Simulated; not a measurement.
A short materials screen. When phonons scatter at every half wavelength, the thermal conductivity falls to a floor that sound speeds and atom density alone fix.

MgO serves as the reference. High-temperature limit of the Cahill–Pohl model. A layer 10 nm thick carries 3 GW/m².

Methods, by column: v_l, v_t, Young's modulus: r²SCAN, elastic tensor, Hill average; volume per atom: r²SCAN, relaxed cell; gap: r²SCAN.

Runs started from generated or typed cells of the structure named: AlSb; MgO; BAs; AlP; AlAs. Spin–orbit coupling is left out unless named; in separate runs it moves the gap by AlSb −0.21 eV (r²SCAN), BAs −0.07 eV (r²SCAN), AlAs −0.10 eV (r²SCAN); it moves the gap of RbCl by under 0.05 eV.

```csv
crystal,v_l (km/s),v_t (km/s),V (Å³/atom),Young's modulus (GPa),E_g (eV),measured κ near 300 K (W/(m·K))
AlSb (zinc blende),4.86,2.79,29.46,81.7,1.50,56
"MgO (rock salt), reference",9.82,6.12,9.29,319,5.69,–
BAs (zinc blende),7.89,5.13,13.69,311,1.37,–
RbCl (rock salt),3.17,1.73,36.17,21.4,5.55,2.80
AlP (zinc blende),8.25,4.70,20.56,130,1.93,90
AlAs (zinc blende),6.06,3.49,22.88,113,1.81,98
```

The figures follow from the printed values by these rules: κ_min = k_B n^(2/3)(v_l + 2v_t)/2.48 = 0.5567 (v_l + 2v_t)/V^(2/3); drop = flux × thickness/κ_min; relative value = κ_min/κ_min,ref.

**Question.** From the table, find κ_min, temperature drop and relative κ_min for AlP.

**Answer.** 
κ_min = 0.5567 × (8.25 + 2 × 4.70)/20.56^(2/3) = 1.309 W/(m·K); temperature drop: 3 GW/m² × 10 nm/1.309 = 23 K; relative κ_min: 1.309/2.779 = 0.47.

**Question.** Put the candidates in order of relative κ_min, lowest first.

**Answer.** The same steps for every row:

```tsv
crystal	κ_min (W/(m·K))	temperature drop (K)	κ_min (relative)
AlSb (zinc blende)	0.609	49	0.22
MgO (rock salt), reference	2.779	11	1.00
BAs (zinc blende)	1.766	17	0.64
RbCl (rock salt)	0.337	89	0.12
AlP (zinc blende)	1.309	23	0.47
AlAs (zinc blende)	0.901	33	0.32
```

Ranking by relative κ_min, lowest first: RbCl (0.12 ± 0.0027), AlSb (0.22 ± 0.0049), AlAs (0.32 ± 0.0072), AlP (0.47 ± 0.010), BAs (0.64 ± 0.014), MgO (1.00 ± 0.022). The ± follows from allowances picked for this note (v_l 3 %, v_t 3 %, volume per atom 1 %), carried to first order and added in quadrature, each row's own inputs moving alone; ≈ joins neighbours closer than their two ± added in quadrature. 5 of the 5 others clearly beat the reference on this figure.

**Question.** How does κ_min vary with Young's modulus across these crystals?

**Answer.** κ_min rises with Young's modulus in these rows (rank correlation 1.00 over 6 rows). The usual reason: stiff bonds mean fast sound.

κ_min estimates the floor for disordered forms near or above the Debye temperature; it is no prediction for the crystal, which as a rule conducts more, and far more where bonds are stiff. Only crystals with gaps over 1.2 eV at this level were drawn, so that electrons carry little heat when undoped. Where several phases of a formula are at hand, those over 0.1 eV/atom above the lowest were not drawn (by r²SCAN where it compared them, else by the largest value; a layered or molecular lowest phase counts only with a dispersion term); other phases could lie lower still. Crystals of Pb, Bi, Tl or Hg, those whose gap spin–orbit coupling moves by over 0.3 eV, and those of Te, I or Sb with no such test at hand were not drawn. Rows were sampled with a lean to familiar crystals, related or not, whatever their agreement with measurement; tables with many equal figures were not kept. Limits of the draw: no hydrogen; for moduli and speeds, an anisotropy index under 2.5, no layered crystals; no unfamiliar magnets, and cubic perovskites only if shown or known to be stable. As a rule kept out of such tables: 4f compounds, open-shell compounds run without a Hubbard term, cells found unstable in the tests at hand, cells close to a higher symmetry, and runs set to a pressure or over 12 % in volume from the crystal's fullest run. A dash marks a value that is not given here.

A measured value of the kinds listed is shown where the reference table holds a checked lead value of that kind for the structure, not marked there as doubtful, approximate or recalled, whatever its agreement with ours; values from the Materials Project, the COD, web pages and sources after 2024 are not used, and direct gaps only where our runs find the gap direct. Measured values: AlSb κ near 300 K (lattice; room temperature; 300 K), RbCl κ near 300 K (lattice; room temperature; 300 K), AlP κ near 300 K (lattice; room temperature; 300 K), AlAs κ near 300 K (lattice; room temperature; 300 K), as given in Toher et al. 2017, arXiv:1611.05714. Differences from them hold thermal and zero-point effects unless the basis says static lattice.
